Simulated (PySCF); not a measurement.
**Nitryl fluoride (NO₂F): electronic excitations at several levels of theory**

Aim: compute the electronic excitations of Nitryl fluoride (NO₂F) (`O=[N+]([O-])F`) at several levels, and see how far they spread and what each costs.

The runs use PySCF 2.14.0, with density-fitted response routines of our own; the level of theory stands in each step. All values are computed, except where a source is named. Atoms count from 0, in the outputs and in this text.

**What was measured.**

From NIST CCCBDB Release 22 (SRD 101), experimental dipoles, for the gas: dipole moment 0.466 D.

The runs below are set against these values where they give the same quantity.

## (1) The starting structure

4 atoms, charge 0, multiplicity 1; geometry from: GFN2-xTB. The atoms were then displaced at random by about 0.01 Å, so the start is not that level's minimum.

Bonds of the start (Å): O0–N1 1.12, N1–O2 1.13, N1–F3 1.52.

## (2) Geometry optimisation at PBE0-D3(BJ)/def2-SVP

What the job is given:

```
{"job": {"xc": "PBE0", "basis": "def2-SVP", "d3": "d3bj", "grid": 1, "shake": 0.01, "kind": "geom"}, "charge": 0, "multiplicity": 1}
O     -0.345930     1.078920     0.700370
N      0.108890     0.093100     0.435280
O      1.033280    -0.517340     0.663600
F     -0.758240    -0.680060    -0.542700
```

Started as:

```sh
$ OMP_NUM_THREADS=1 python probes_run.py task.json out
```

The driver reads the jobs from task.json and runs them one after another.

The log of the run:

```text
step   0  E = -304.34188922  max force = 0.097081
step   1  E = -304.33640183  max force = 0.084336
step   2  E = -304.34489588  max force = 0.055322
step   3  E = -304.35046132  max force = 0.022621
step   4  E = -304.35155350  max force = 0.010529
step   5  E = -304.35203743  max force = 0.003475
step   6  E = -304.35206267  max force = 0.001569
step   7  E = -304.35206530  max force = 0.000598
step   8  E = -304.35206560  max force = 0.000110
optimisation converged
```

Run time: 5.1 s. Hardware: 1 thread of Arm Neoverse V2, shared host; peak memory 0.28 GiB.

Relaxation path: (the energy doesn't fall at every step)

```tsv
step	energy from step 0 (eV)	largest force component (eV/Å)
0	0.0000	4.9921
1	0.1493	4.3367
2	-0.0818	2.8448
3	-0.2333	1.1632
4	-0.2630	0.5414
5	-0.2761	0.1787
6	-0.2768	0.0807
7	-0.2769	0.0308
8	-0.2769	0.0057
```

Distances of close pairs at the start and the end, largest changes first:

```tsv
bond	before (Å)	after (Å)	change (Å)
N1–F3	1.519	1.428	-0.091
O0–N1	1.118	1.172	+0.055
N1–O2	1.131	1.172	+0.041
```

The final coordinates are the input of the step that follows.

```tsv
at the end point	value
point group (found at 0.08 Å tolerance)	C2v
rotational constants (GHz, main isotopes)	13.481, 11.833, 6.301
dipole moment (D)	0.14
```

## (3) TDDFT and polarisability: PBE0/def2-SVP

What the job is given:

```
{"job": {"kind": "uv", "xc": "PBE0", "basis": "def2-SVP"}, "charge": 0, "multiplicity": 1}
O     -0.244195     1.193798     0.286496
N      0.108297     0.076028     0.304072
O      1.147457    -0.464541     0.256310
F     -0.982030    -0.840267     0.407578
```

With the program's defaults for keys left out, this is: TDDFT PBE0/def2-SVP, vertical, gas phase, core orbitals frozen in the response.

The log of the run:

```text
coarse grid: 4320 points
cycle   1  E = -303.9929299433  dE =  1.129e+00  |g| = 1.314e+00  |ddm| = 2.476e+00
cycle   2  E = -303.3568534350  dE =  6.361e-01  |g| = 2.376e+00  |ddm| = 2.383e+00
cycle   3  E = -304.3010852870  dE = -9.442e-01  |g| = 1.265e-01  |ddm| = 1.570e+00
cycle   4  E = -304.3002359187  dE =  8.494e-04  |g| = 1.423e-01  |ddm| = 1.832e-01
cycle   5  E = -304.3037724153  dE = -3.536e-03  |g| = 9.789e-03  |ddm| = 1.039e-01
cycle   6  E = -304.3037911877  dE = -1.877e-05  |g| = 2.318e-03  |ddm| = 8.821e-03
cycle   7  E = -304.3037914498  dE = -2.621e-07  |g| = 2.002e-03  |ddm| = 2.673e-03
final grid: 45016 points
cycle   8  E = -304.3508963268  dE =  1.207e-05  |g| = 1.277e-02  |ddm| = 1.728e-02
cycle   9  E = -304.3508054854  dE =  9.084e-05  |g| = 2.582e-02  |ddm| = 2.491e-02
cycle  10  E = -304.3509228587  dE = -1.174e-04  |g| = 3.263e-03  |ddm| = 1.795e-02
cycle  11  E = -304.3509247913  dE = -1.933e-06  |g| = 6.095e-04  |ddm| = 2.509e-03
cycle  12  E = -304.3509248587  dE = -6.740e-08  |g| = 1.282e-04  |ddm| = 4.739e-04
cycle  13  E = -304.3509248614  dE = -2.637e-09  |g| = 3.951e-05  |ddm| = 1.146e-04
cycle  14  E = -304.3509248616  dE = -2.905e-10  |g| = 3.730e-06  |ddm| = 3.019e-05
converged SCF energy = -304.3509248616

Static polarisability (au): isotropic 15.336, principal 7.152 16.864 21.991

Singlet excitations
state   eV       nm        f      main configurations
  1   5.2116    237.9   0.00000   H->L 0.99
  2   6.5334    189.8   0.00023   H-2->L 1.00
  3   7.4058    167.4   0.02037   H->L+1 0.61, H-1->L 0.38
  4   8.3133    149.1   0.00141   H-3->L 0.83, H-2->L+1 0.17
  5   8.5170    145.6   0.00000   H-4->L 0.74, H-1->L+1 0.25
  6   8.5462    145.1   0.00000   H-1->L+1 0.75, H-4->L 0.25
  7   9.3048    133.2   0.22653   H-1->L 0.51, H->L+1 0.31, H-4->L+1 0.11
  8   9.5190    130.2   0.00000   H-3->L+1 1.00
  9  10.2822    120.6   0.04122   H-4->L+1 0.89
 10  11.3971    108.8   0.32743   H-2->L+1 0.74, H-3->L 0.15

Triplet excitations (Tamm-Dancoff, eV): 4.6131 4.6177 6.0475 7.0951
```

Run time: 1.4 s. Hardware: 1 thread of Arm Neoverse V2, shared host; peak memory 0.3 GiB.

The orbitals next to the gap, with their largest atomic shares:

```tsv
orbital	eV	atoms
HOMO−3	-12.55	F3 87 %, O0 5 %, O2 5 %
HOMO−2	-11.46	O2 32 %, O0 32 %, F3 30 %
HOMO−1	-10.93	O2 48 %, O0 48 %
HOMO	-10.23	O2 42 %, O0 42 %, F3 14 %
LUMO	-2.42	N1 42 %, O0 27 %, O2 27 %
LUMO+1	-0.08	N1 46 %, F3 34 %, O2 10 %
LUMO+2	6.51	N1 55 %, O2 22 %, O0 22 %
```

With each of the 10 states as a Gaussian band of 0.4 eV half-width at 1/e, the curve within the window shown has maxima at 167 nm (ε 820), 133 nm (ε 9,200), 121 nm (ε 1,700), 109 nm (ε 13,000) L/(mol cm). Beyond the last state computed it falls off for lack of states. The curve at chosen wavelengths:

(nm, ε (L/mol/cm)): (106, 7554), (112, 6839), (119, 1522), (125, 1600), (132, 8748), (138, 4837), (145, 303), (151, 73), (158, 259), (164, 712), (171, 710), (177, 304), (184, 58), (190, 16), (197, 7), (203, 3), (210, 1), (216, 0), (223, 0), (229, 0), (236, 0), (242, 0), (249, 0), (255, 0), (262, 0), (268, 0)

Ground-state properties from the same run:

```tsv
property	computed	measured
dipole moment (D)	0.14	0.47
polarisability (Å³)	2.27	–
HOMO–LUMO gap (eV)	7.81	–
−ε(HOMO) (eV)	10.23	–
```

Measured: gas; NIST CCCBDB Release 22 (SRD 101), experimental dipoles.

## (4) TDDFT and polarisability: PBE0/def2-TZVP

What the job is given:

```
{"job": {"kind": "uv", "xc": "PBE0", "basis": "def2-TZVP"}, "charge": 0, "multiplicity": 1}
O     -0.244195     1.193798     0.286496
N      0.108297     0.076028     0.304072
O      1.147457    -0.464541     0.256310
F     -0.982030    -0.840267     0.407578
```

Level: TDDFT PBE0/def2-TZVP, vertical, gas phase, core orbitals frozen in the response.

The log of the run:

```text
coarse grid: 4320 points
cycle   1  E = -304.4371904850  dE =  1.138e+00  |g| = 1.284e+00  |ddm| = 1.875e+00
cycle   2  E = -303.7909773065  dE =  6.462e-01  |g| = 2.477e+00  |ddm| = 1.434e+00
cycle   3  E = -304.7160567844  dE = -9.251e-01  |g| = 1.557e-01  |ddm| = 9.253e-01
cycle   4  E = -304.7152602385  dE =  7.965e-04  |g| = 1.686e-01  |ddm| = 1.451e-01
cycle   5  E = -304.7197766320  dE = -4.516e-03  |g| = 9.102e-03  |ddm| = 8.283e-02
cycle   6  E = -304.7197898385  dE = -1.321e-05  |g| = 1.988e-03  |ddm| = 5.726e-03
cycle   7  E = -304.7197904504  dE = -6.119e-07  |g| = 1.021e-03  |ddm| = 1.733e-03
final grid: 45016 points
cycle   8  E = -304.7219257986  dE = -3.033e-06  |g| = 1.169e-02  |ddm| = 1.647e-02
cycle   9  E = -304.7218626489  dE =  6.315e-05  |g| = 2.278e-02  |ddm| = 1.454e-02
cycle  10  E = -304.7219463791  dE = -8.373e-05  |g| = 1.866e-03  |ddm| = 1.028e-02
cycle  11  E = -304.7219469020  dE = -5.229e-07  |g| = 5.904e-04  |ddm| = 1.080e-03
cycle  12  E = -304.7219469577  dE = -5.568e-08  |g| = 2.163e-04  |ddm| = 3.632e-04
cycle  13  E = -304.7219469645  dE = -6.851e-09  |g| = 7.338e-05  |ddm| = 1.256e-04
cycle  14  E = -304.7219469654  dE = -9.071e-10  |g| = 7.450e-06  |ddm| = 4.010e-05
converged SCF energy = -304.7219469654

Static polarisability (au): isotropic 18.912, principal 10.504 20.873 25.360

Singlet excitations
state   eV       nm        f      main configurations
  1   5.2348    236.8   0.00000   H->L 0.99
  2   6.5722    188.6   0.00030   H-2->L 1.00
  3   7.2493    171.0   0.01817   H->L+1 0.64, H-1->L 0.35
  4   8.2846    149.7   0.00000   H-1->L+1 1.00
  5   8.3701    148.1   0.00007   H-3->L 0.80, H-2->L+1 0.20
  6   8.6377    143.5   0.00000   H-4->L 0.99
  7   8.9247    138.9   0.24283   H-1->L 0.55, H->L+1 0.32
  8   9.4080    131.8   0.00002   H-3->L+1 0.99
  9  10.0760    123.0   0.01303   H-4->L+1 0.95
 10  10.8345    114.4   0.36456   H-2->L+1 0.73, H-3->L 0.17

Triplet excitations (Tamm-Dancoff, eV): 4.6638 4.6774 6.1042 6.9155
```

Run time: 3.5 s. Hardware: 1 thread of Arm Neoverse V2, shared host; peak memory 0.43 GiB.

This run: HOMO -10.38 eV, LUMO -2.54 eV; lowest singlet 5.23 eV.

## (5) Excited states and response: PBE0/aug-cc-pVDZ

What the job is given:

```
{"job": {"kind": "uv", "xc": "PBE0", "basis": "aug-cc-pVDZ"}, "charge": 0, "multiplicity": 1}
O     -0.244195     1.193798     0.286496
N      0.108297     0.076028     0.304072
O      1.147457    -0.464541     0.256310
F     -0.982030    -0.840267     0.407578
```

With the program's defaults for keys left out, this is: TDDFT PBE0/aug-cc-pVDZ, vertical, gas phase, core orbitals frozen in the response.

The log of the run:

```text
coarse grid: 4320 points
cycle   1  E = -304.3608751930  dE =  1.149e+00  |g| = 1.236e+00  |ddm| = 3.600e+00
cycle   2  E = -303.7526143342  dE =  6.083e-01  |g| = 2.320e+00  |ddm| = 3.686e+00
cycle   3  E = -304.6326596972  dE = -8.800e-01  |g| = 1.457e-01  |ddm| = 2.522e+00
cycle   4  E = -304.6321273152  dE =  5.324e-04  |g| = 1.553e-01  |ddm| = 2.782e-01
cycle   5  E = -304.6363360854  dE = -4.209e-03  |g| = 6.174e-03  |ddm| = 1.554e-01
cycle   6  E = -304.6363426227  dE = -6.537e-06  |g| = 1.475e-03  |ddm| = 8.791e-03
final grid: 45016 points
cycle   7  E = -304.6383499281  dE =  7.688e-06  |g| = 1.187e-02  |ddm| = 3.478e-02
cycle   8  E = -304.6382823256  dE =  6.760e-05  |g| = 2.308e-02  |ddm| = 3.482e-02
cycle   9  E = -304.6383729346  dE = -9.061e-05  |g| = 2.208e-03  |ddm| = 2.359e-02
cycle  10  E = -304.6383737751  dE = -8.405e-07  |g| = 4.790e-04  |ddm| = 2.444e-03
cycle  11  E = -304.6383738148  dE = -3.970e-08  |g| = 1.581e-04  |ddm| = 6.123e-04
cycle  12  E = -304.6383738189  dE = -4.096e-09  |g| = 5.562e-05  |ddm| = 2.010e-04
cycle  13  E = -304.6383738194  dE = -5.680e-10  |g| = 5.879e-06  |ddm| = 6.761e-05
converged SCF energy = -304.6383738194

Static polarisability (au): isotropic 21.338, principal 13.170 23.637 27.206

Singlet excitations
state   eV       nm        f      main configurations
  1   5.1830    239.2   0.00000   H->L 0.99
  2   6.5632    188.9   0.00034   H-2->L 1.00
  3   7.1252    174.0   0.01473   H->L+1 0.64, H-1->L 0.32
  4   8.1189    152.7   0.00000   H-1->L+1 0.98
  5   8.3122    149.2   0.00003   H-3->L 0.79, H-2->L+1 0.20
  6   8.6034    144.1   0.00000   H-4->L 0.99
  7   8.6096    144.0   0.20543   H-1->L 0.54, H->L+1 0.32
  8   9.2884    133.5   0.00009   H-3->L+1 0.95
  9   9.8494    125.9   0.01035   H-4->L+1 0.69, H->L+2 0.25
 10  10.1873    121.7   0.09894   H->L+2 0.65, H-4->L+1 0.25

Triplet excitations (Tamm-Dancoff, eV): 4.6172 4.6684 6.0994 6.7663
```

Wall time 2.6 s (1 thread of Arm Neoverse V2, shared host); peak memory 0.43 GiB.

Key values: HOMO -10.42 eV, LUMO -2.67 eV; lowest singlet 5.18 eV.

## (6) Ultraviolet spectrum: PBE0/aug-cc-pVTZ

What the job is given:

```
{"job": {"kind": "uv", "xc": "PBE0", "basis": "aug-cc-pVTZ"}, "charge": 0, "multiplicity": 1}
O     -0.244195     1.193798     0.286496
N      0.108297     0.076028     0.304072
O      1.147457    -0.464541     0.256310
F     -0.982030    -0.840267     0.407578
```

With the program's defaults for keys left out, this is: TDDFT PBE0/aug-cc-pVTZ, vertical, gas phase, core orbitals frozen in the response.

The log of the run:

```text
coarse grid: 4320 points
cycle   1  E = -304.4366455884  dE =  1.140e+00  |g| = 1.285e+00  |ddm| = 3.574e+00
cycle   2  E = -303.7897289913  dE =  6.469e-01  |g| = 2.490e+00  |ddm| = 3.448e+00
cycle   3  E = -304.7144797893  dE = -9.248e-01  |g| = 1.609e-01  |ddm| = 2.340e+00
cycle   4  E = -304.7137134360  dE =  7.664e-04  |g| = 1.734e-01  |ddm| = 2.714e-01
cycle   5  E = -304.7184436452  dE = -4.730e-03  |g| = 8.617e-03  |ddm| = 1.621e-01
cycle   6  E = -304.7184551428  dE = -1.150e-05  |g| = 1.807e-03  |ddm| = 1.227e-02
cycle   7  E = -304.7184557459  dE = -6.031e-07  |g| = 6.924e-04  |ddm| = 2.940e-03
final grid: 45016 points
cycle   8  E = -304.7105052600  dE = -3.845e-06  |g| = 1.150e-02  |ddm| = 3.771e-02
cycle   9  E = -304.7104500767  dE =  5.518e-05  |g| = 2.177e-02  |ddm| = 3.008e-02
cycle  10  E = -304.7105250018  dE = -7.493e-05  |g| = 1.504e-03  |ddm| = 2.026e-02
cycle  11  E = -304.7105253181  dE = -3.163e-07  |g| = 4.131e-04  |ddm| = 1.573e-03
cycle  12  E = -304.7105253418  dE = -2.369e-08  |g| = 1.757e-04  |ddm| = 5.259e-04
cycle  13  E = -304.7105253461  dE = -4.267e-09  |g| = 8.895e-05  |ddm| = 2.309e-04
cycle  14  E = -304.7105253474  dE = -1.378e-09  |g| = 8.926e-06  |ddm| = 8.966e-05
cycle  15  E = -304.7105253475  dE = -1.904e-11  |g| = 1.260e-06  |ddm| = 1.142e-05
converged SCF energy = -304.7105253475

Static polarisability (au): isotropic 21.845, principal 13.728 24.141 27.665

Singlet excitations
state   eV       nm        f      main configurations
  1   5.2166    237.7   0.00000   H->L 0.99
  2   6.5608    189.0   0.00035   H-2->L 1.00
  3   7.1720    172.9   0.01764   H->L+1 0.61, H-1->L 0.34
  4   8.1603    151.9   0.00000   H-1->L+1 0.97
  5   8.3431    148.6   0.00003   H-3->L 0.79, H-2->L+1 0.20
  6   8.6146    143.9   0.19745   H-1->L 0.52, H->L+1 0.35
  7   8.6328    143.6   0.00000   H-4->L 0.99
  8   9.3411    132.7   0.00007   H-3->L+1 0.94
  9   9.8350    126.1   0.03194   H->L+2 0.47, H-4->L+1 0.45
 10  10.1297    122.4   0.07382   H-4->L+1 0.47, H->L+2 0.43

Triplet excitations (Tamm-Dancoff, eV): 4.6545 4.6721 6.0997 6.8439
```

Run time: 6.6 s. Hardware: 1 thread of Arm Neoverse V2, shared host; peak memory 0.61 GiB.

This run: HOMO -10.43 eV, LUMO -2.63 eV; lowest singlet 5.22 eV.

## (7) Excited states and response: PBE0/def2-TZVPD

What the job is given:

```
{"job": {"kind": "uv", "xc": "PBE0", "basis": "def2-TZVPD"}, "charge": 0, "multiplicity": 1}
O     -0.244195     1.193798     0.286496
N      0.108297     0.076028     0.304072
O      1.147457    -0.464541     0.256310
F     -0.982030    -0.840267     0.407578
```

With the program's defaults for keys left out, this is: TDDFT PBE0/def2-TZVPD, vertical, gas phase, core orbitals frozen in the response.

The log of the run:

```text
coarse grid: 4320 points
cycle   1  E = -304.4376773505  dE =  1.142e+00  |g| = 1.287e+00  |ddm| = 1.726e+00
cycle   2  E = -303.7856959441  dE =  6.520e-01  |g| = 2.486e+00  |ddm| = 1.480e+00
cycle   3  E = -304.7177927818  dE = -9.321e-01  |g| = 1.567e-01  |ddm| = 9.357e-01
cycle   4  E = -304.7168745254  dE =  9.183e-04  |g| = 1.718e-01  |ddm| = 1.368e-01
cycle   5  E = -304.7215821470  dE = -4.708e-03  |g| = 8.905e-03  |ddm| = 7.881e-02
cycle   6  E = -304.7215947245  dE = -1.258e-05  |g| = 1.945e-03  |ddm| = 5.315e-03
cycle   7  E = -304.7215953558  dE = -6.313e-07  |g| = 9.019e-04  |ddm| = 1.582e-03
final grid: 45016 points
cycle   8  E = -304.7237320831  dE = -3.769e-06  |g| = 1.161e-02  |ddm| = 2.949e-02
cycle   9  E = -304.7236703787  dE =  6.170e-05  |g| = 2.257e-02  |ddm| = 1.361e-02
cycle  10  E = -304.7237524035  dE = -8.202e-05  |g| = 1.739e-03  |ddm| = 9.675e-03
cycle  11  E = -304.7237528457  dE = -4.422e-07  |g| = 5.581e-04  |ddm| = 9.458e-04
cycle  12  E = -304.7237528929  dE = -4.724e-08  |g| = 2.327e-04  |ddm| = 3.455e-04
cycle  13  E = -304.7237529012  dE = -8.307e-09  |g| = 7.590e-05  |ddm| = 1.295e-04
cycle  14  E = -304.7237529022  dE = -9.812e-10  |g| = 7.871e-06  |ddm| = 3.826e-05
converged SCF energy = -304.7237529022

Static polarisability (au): isotropic 21.960, principal 13.849 24.268 27.765

Singlet excitations
state   eV       nm        f      main configurations
  1   5.2098    238.0   0.00000   H->L 0.99
  2   6.5547    189.2   0.00035   H-2->L 1.00
  3   7.1693    172.9   0.01747   H->L+1 0.62, H-1->L 0.34
  4   8.1641    151.9   0.00000   H-1->L+1 0.98
  5   8.3355    148.7   0.00001   H-3->L 0.79, H-2->L+1 0.20
  6   8.6204    143.8   0.00000   H-4->L 0.99
  7   8.6296    143.7   0.20666   H-1->L 0.53, H->L+1 0.34
  8   9.3356    132.8   0.00006   H-3->L+1 0.95
  9   9.9021    125.2   0.00604   H-4->L+1 0.72, H->L+2 0.22
 10  10.2325    121.2   0.08811   H->L+2 0.69, H-4->L+1 0.22

Triplet excitations (Tamm-Dancoff, eV): 4.6464 4.6671 6.0924 6.8381
```

Run time: 5.3 s. Hardware: 1 thread of Arm Neoverse V2, shared host; peak memory 0.53 GiB.

Key values: HOMO -10.43 eV, LUMO -2.63 eV; lowest singlet 5.21 eV.

## (8) Ultraviolet spectrum: PBE0/6-31+G*

What the job is given:

```
{"job": {"kind": "uv", "xc": "PBE0", "basis": "6-31+G*"}, "charge": 0, "multiplicity": 1}
O     -0.244195     1.193798     0.286496
N      0.108297     0.076028     0.304072
O      1.147457    -0.464541     0.256310
F     -0.982030    -0.840267     0.407578
```

Level: TDDFT PBE0/6-31+G*, vertical, gas phase, core orbitals frozen in the response.

The log of the run:

```text
coarse grid: 4320 points
cycle   1  E = -304.3411998580  dE =  1.157e+00  |g| = 1.222e+00  |ddm| = 2.280e+00
cycle   2  E = -303.7465390364  dE =  5.947e-01  |g| = 2.283e+00  |ddm| = 2.064e+00
cycle   3  E = -304.6120877061  dE = -8.655e-01  |g| = 1.489e-01  |ddm| = 1.358e+00
cycle   4  E = -304.6118596262  dE =  2.281e-04  |g| = 1.534e-01  |ddm| = 1.833e-01
cycle   5  E = -304.6159801336  dE = -4.121e-03  |g| = 5.649e-03  |ddm| = 9.954e-02
cycle   6  E = -304.6159854889  dE = -5.355e-06  |g| = 1.474e-03  |ddm| = 4.444e-03
final grid: 45016 points
cycle   7  E = -304.5953341499  dE =  1.007e-05  |g| = 1.209e-02  |ddm| = 1.684e-02
cycle   8  E = -304.5952653624  dE =  6.879e-05  |g| = 2.330e-02  |ddm| = 2.120e-02
cycle   9  E = -304.5953582290  dE = -9.287e-05  |g| = 2.281e-03  |ddm| = 1.472e-02
cycle  10  E = -304.5953591612  dE = -9.322e-07  |g| = 3.616e-04  |ddm| = 1.637e-03
cycle  11  E = -304.5953591821  dE = -2.090e-08  |g| = 1.566e-04  |ddm| = 3.232e-04
cycle  12  E = -304.5953591863  dE = -4.148e-09  |g| = 4.923e-05  |ddm| = 1.313e-04
cycle  13  E = -304.5953591867  dE = -4.681e-10  |g| = 5.594e-06  |ddm| = 3.746e-05
converged SCF energy = -304.5953591867

Static polarisability (au): isotropic 19.838, principal 11.141 21.974 26.399

Singlet excitations
state   eV       nm        f      main configurations
  1   5.1778    239.5   0.00000   H->L 0.99
  2   6.5504    189.3   0.00039   H-2->L 1.00
  3   7.1374    173.7   0.01602   H->L+1 0.65, H-1->L 0.32
  4   8.1327    152.5   0.00000   H-1->L+1 0.98
  5   8.3046    149.3   0.00002   H-3->L 0.80, H-2->L+1 0.20
  6   8.5915    144.3   0.00000   H-4->L 0.99
  7   8.6667    143.1   0.22120   H-1->L 0.55, H->L+1 0.32
  8   9.2934    133.4   0.00006   H-3->L+1 0.97
  9   9.8950    125.3   0.00045   H-4->L+1 0.84, H->L+2 0.11
 10  10.3705    119.6   0.10524   H->L+2 0.81, H-4->L+1 0.10

Triplet excitations (Tamm-Dancoff, eV): 4.6109 4.6486 6.0867 6.7800
```

Run time: 2 s. Hardware: 1 thread of Arm Neoverse V2, shared host; peak memory 0.37 GiB.

Key values: HOMO -10.48 eV, LUMO -2.73 eV; lowest singlet 5.18 eV.

## (9) Comparing the runs: electronic excitations

Excitations and ground-state properties, with basis size and wall time:

```tsv
run	lowest singlet (eV)	brightest (eV)	f	gap (eV)	α (Å³)	μ (D)	functions	time
PBE0/def2-SVP	5.21	11.40	0.327	7.81	2.27	0.14	56	1.4 s
PBE0/def2-TZVP	5.23	10.83	0.365	7.84	2.80	0.18	124	3.5 s
PBE0/aug-cc-pVDZ	5.18	8.61	0.205	7.75	3.16	0.22	92	2.6 s
PBE0/aug-cc-pVTZ	5.22	8.61	0.197	7.80	3.24	0.20	184	6.6 s
PBE0/def2-TZVPD	5.21	8.63	0.207	7.79	3.25	0.20	157	5.3 s
PBE0/6-31+G*	5.18	8.67	0.221	7.75	2.94	0.22	72	2 s
```

Measured dipole: 0.47 D (gas; NIST CCCBDB Release 22 (SRD 101), experimental dipoles).

## (10) Summary of results

```
                                quantity                          value
                             point group                            C2v
    rotational constants (main isotopes)         13.48, 11.83, 6.30 GHz
          lowest singlet (PBE0/def2-SVP)    5.21 eV (238 nm), f = 0.000
brightest single state of those computed  state 10, 11.40 eV, f = 0.327
                          lowest triplet                        4.61 eV
             range of the lowest singlet                5.18 to 5.23 eV
```

**Reading.** Single values in the summary come from the first run of each kind that ended normally (PBE0/def2-SVP), which need not be the best level. Relaxing lowered the energy by 0.277 eV in 8 steps; the close pair that moved most is N1–F3, from 1.519 to 1.428 Å. No frequency check was run at this level, so the end point may be a saddle. The lowest singlet, at 5.21 eV, is HOMO→LUMO 0.99 and is dark; of the 10 states computed, the strongest absorption comes from state 10 at 11.40 eV (the last computed, so partners may be missing). The lowest triplet lies 0.60 eV below the lowest singlet (triplets in Tamm-Dancoff, singlets in full TDDFT). States above −ε(HOMO) lie where TDDFT describes them poorly and they hang on the basis; the brightest is among them. The basis of PBE0/def2-SVP has no diffuse functions, so Rydberg states are missing and the high states are unreliable. The dipole moment, 0.14 D, compares with 0.47 D measured. The lowest singlet runs from 5.18 eV (PBE0/6-31+G*) to 5.23 eV (PBE0/def2-TZVP), while the orbital gap spans 7.75 to 7.84 eV. The lowest state need not be the same one in every run. The runs solved for a few states only, so the brightest column depends on that window. For the measured dipole, PBE0/6-31+G* misses least (0.25 D, 2 s) and PBE0/def2-SVP most (0.32 D, 1.4 s). One molecule ranks no method: errors cancel, and vibration and temperature are missing from all runs.
